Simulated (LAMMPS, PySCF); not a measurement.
**Diamond: properties by level of theory**

Reference values: lattice constant a 3.553 Å (measured, static lattice: zero-point anharmonic expansion removed, our sources range from 3.543 to 3.555; as tabulated in Mejia-Rodriguez and Trickey (2018), arXiv:1807.09216); cohesive energy 7.55 eV/atom (measured, static lattice: zero-point vibration energy added; as tabulated in Mejia-Rodriguez and Trickey (2018), arXiv:1807.09216).

```json
[
 {"level (code)": "ReaxFF cho (LAMMPS)", "lattice parameter a (Å)": "3.619", "cohesive energy (eV/atom)": "8.52"},
 {"level (code)": "PBE (PySCF)", "lattice parameter a (Å)": "3.572", "cohesive energy (eV/atom)": "7.72"},
 {"level (code)": "Hartree–Fock (PySCF)", "lattice parameter a (Å)": "3.550", "cohesive energy (eV/atom)": "5.36"},
 {"level (code)": "MP2 (PySCF)", "lattice parameter a (Å)": "3.537", "cohesive energy (eV/atom)": "8.10"},
 {"level (code)": "CCSD (PySCF)", "lattice parameter a (Å)": "3.542", "cohesive energy (eV/atom)": "7.53"}
]
```

Differences from the reference values (errors of the level alone only where the reference is corrected to a static lattice):

```csv
level,lattice constant a (%),cohesive energy (eV/atom)
ReaxFF cho,+1.86,+0.97
PBE,+0.53,+0.17
Hartree–Fock,-0.08,-2.19
MP2,-0.45,+0.55
CCSD,-0.31,-0.02
```

Nearest: lattice constant a, Hartree–Fock, CCSD, MP2 or PBE (not told apart, as the computed values are uncertain by at least 0.02 Å); cohesive energy, CCSD. Empirical potentials aren't ranked on values they can be fitted to.

Empirical potentials (ReaxFF cho) are fitted to chosen data: where that held the value shown, agreement is built in, and what lay outside the fit can be far off.

Differences are worked out from the printed values.

Computed values are for the static lattice.
